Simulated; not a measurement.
The pitch of a micro-beam scales with √(E/ρ), and the ratio of shear to bulk modulus hints at brittleness.

The reference row is diamond. A doubly clamped beam 5 μm long and 100 nm thick, first flexural mode, no residual stress.

Levels of theory: K, G: r²SCAN, elastic tensor, Hill average; density, volume per atom: r²SCAN, relaxed cell.

Runs started from generated or typed cells of the structure named: Si; TiN; diamond. Of the phases: diamond is metastable against graphite at zero pressure. Run without spin polarisation: V2AlC. Spin–orbit coupling is left out unless named.

Working rules: Pugh ratio k = G/K (over about 0.57 points to brittle, under it to ductile behaviour); E = 9KG/(3K + G); bar speed = √(E/ρ); f = 1.028 √(E/ρ) t/L², in MHz for km/s, nm and μm.

```csv
crystal,K (GPa),G (GPa),density (g/cm³),V (Å³/atom),measured K (GPa),measured G (GPa),k = G/K,E (GPa),bar speed (km/s),beam frequency (MHz)
Si (diamond type),97.0,68.6,2.31,20.17,99,66.5,0.71,166.5,8.49,34.9
V2AlC (P6₃/mmc),185,139,4.94,11.83,–,–,[?],[?],[?],[?]
TiN (rock salt),296,202,5.42,9.48,–,–,[?],[?],[?],[?]
"diamond, reference",451,549,3.54,5.64,442,534,1.22,1172,18.20,74.8
4H-SiC,228,202,3.22,10.33,–,–,0.89,467.8,12.05,49.5
```

### Question
Complete the blanks.

### Answer

- V2AlC: k = 139/185 = 0.75; E = 9 × 185 × 139/(3 × 185 + 139) = 333.5 GPa; bar speed: √(333.5/4.94) = 8.22 km/s; f = 1.028 × 8.22 × 100/5² = 33.8 MHz.
- TiN: k = 202/296 = 0.68; E = 9 × 296 × 202/(3 × 296 + 202) = 493.7 GPa; bar speed: √(493.7/5.42) = 9.54 km/s; f = 1.028 × 9.54 × 100/5² = 39.2 MHz.

In order of beam frequency, highest first: diamond (74.8 ± 1.5), 4H-SiC (49.5 ± 1.0), TiN (39.2 ± 0.84), Si (34.9 ± 0.75), V2AlC (33.8 ± 0.72). The ± follows from allowances picked for this note (K 5 %, G 5 %, density 1 %), carried to first order and added in quadrature; ≈ joins neighbours closer than their two ± added in quadrature. At the edge of that rule, so that a last digit could turn the call: V2AlC and Si. On this figure 0 of 4 candidates do clearly better than the reference.

K, computed minus measured: Si −2 %, diamond +2 %. G, computed minus measured: Si +3 %, diamond +3 %.

Polycrystal averages of solids that hold B, C, N, O or Si, with a universal anisotropy index under 0.8. Film stress and anchors shift real frequencies, and Pugh's ratio is a rule of thumb. Where several phases of a formula are at hand, those over 0.1 eV/atom above the lowest were not drawn (by r²SCAN where it compared them, else by the largest value; a layered or molecular lowest phase counts only with a dispersion term); other phases could lie lower still. The rows are a sample and no shortlist: familiar crystals first, some related and some not, whatever their agreement with measurement; tables with many equal figures were not kept. Limits of the draw: G over 60 GPa and over half of K, three elements at most and B, C, N, O or Si among them, no carbonates, anisotropy index under 0.8; for moduli and speeds, an anisotropy index under 2.5, no layered crystals; no unfamiliar magnets, and cubic perovskites only if shown or known to be stable. As a rule kept out of such tables: 4f compounds, open-shell compounds run without a Hubbard term, cells found unstable in the tests at hand, cells close to a higher symmetry, and runs set to a pressure or over 12 % in volume from the crystal's fullest run. A dash marks a value that is not given here.

A measured value of the kinds listed is shown where the reference table holds a checked lead value of that kind for the structure, not marked there as doubtful, approximate or recalled, whatever its agreement with ours; values from the Materials Project, the COD, web pages and sources after 2024 are not used, and direct gaps only where our runs find the gap direct. Sources of the measured entries: Si K (from single-crystal Cij; temperature not stated), diamond K (from single-crystal Cij; temperature not stated), as given in Råsander et al. 2015, arXiv:1505.02379. Si G (temperature not stated), diamond G (temperature not stated), as given in Toher et al. 2017, arXiv:1611.05714. Differences from them hold thermal and zero-point effects unless the basis says static lattice.
